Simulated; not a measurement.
# Data sheet: YPt3 (DFT)

YPt3:
```cif
data_Pt3Y
_chemical_formula_sum 'Y1 Pt3'
_space_group_name_H-M_alt 'Pm-3m'
_space_group_IT_number 221
_space_group_name_Hall '-P 4 2 3'
_cell_length_a 4.03189
_cell_length_b 4.03189
_cell_length_c 4.03189
_cell_angle_alpha 90.000
_cell_angle_beta 90.000
_cell_angle_gamma 90.000
loop_
_atom_site_label
_atom_site_type_symbol
_atom_site_symmetry_multiplicity
_atom_site_Wyckoff_symbol
_atom_site_fract_x
_atom_site_fract_y
_atom_site_fract_z
_atom_site_occupancy
Y1 Y 1 a 0.00000 0.00000 0.00000 1
Pt1 Pt 3 c 0.00000 0.50000 0.50000 1
```

Space group Pm-3m (No. 221), Cu3Au type; conventional cell a = b = c = 4.0319 Å, α = β = γ = 90.00°.

Method: plane-wave PAW LDA. Geometry: relaxed at this level of theory. Other levels are named where they apply.

Cell and energy:

* **Volume per atom**: 16.39 Å³
* **Density**: 17.08 g/cm³
* **Formation energy from the elements (no fitted shifts)**: -1.03 eV/atom

Electronic structure:

* **Electronic character**: metallic (no gap)
* **Density of states at the Fermi level**: 0.77 states/eV per atom (mean over ±0.08 eV)

Mechanics:

* **Bulk modulus (Birch–Murnaghan fit)**: 211 GPa
* **Pressure derivative B′**: 5.1
* **Elastic constants (relaxed ions, GPa)**: C11 = 304, C12 = 166, C44 = 111
* **Mechanical stability**: stable (all eigenvalues of C positive)
* **Hill bulk and shear moduli**: 212 and 91.7 GPa
* **Young's modulus**: 241 GPa
* **Poisson's ratio**: 0.31
* **Debye temperature from the elastic constants**: 304 K

Phonons:

- Highest zone-centre frequency: 209 cm⁻¹
- Zone-centre stability: no imaginary mode at Γ

Measured values beside these (the calculation is for a static lattice, so differences also hold thermal and zero-point effects unless the basis says static lattice):

| quantity | measured | LDA | basis and source |
|---|---|---|---|
| ΔH_f (eV/atom) | -0.90 | -1.03 | room temperature; 298 K; as given in Amanda Wang, Ryan Kingsbury, Matthew McDermott et al., Scientific Reports (2021), doi:10.1038/s41598-021-94550-5 |

The first step of the workflow began from a Materials Project structure, measured or hypothetical; the Crystallography Open Database files this formula in space group No. 221, but the cells were not matched. Its standing as an ambient phase is unchecked. The cell was relaxed with LDA under the symmetry of its start. The run is not spin-polarised. As this level gives no gap, shear constants depend on the k-mesh and smearing (Fermi–Dirac, 0.1 eV here). As this level gives no gap, phonon frequencies hold no LO–TO term and depend on the k-mesh and smearing (Fermi–Dirac, 0.1 eV here). The references are the lowest solids computed at this level, not always the standard phases. Spin–orbit coupling is left out wherever it is not named.

Potentials: the later of the program's two PAW sets.
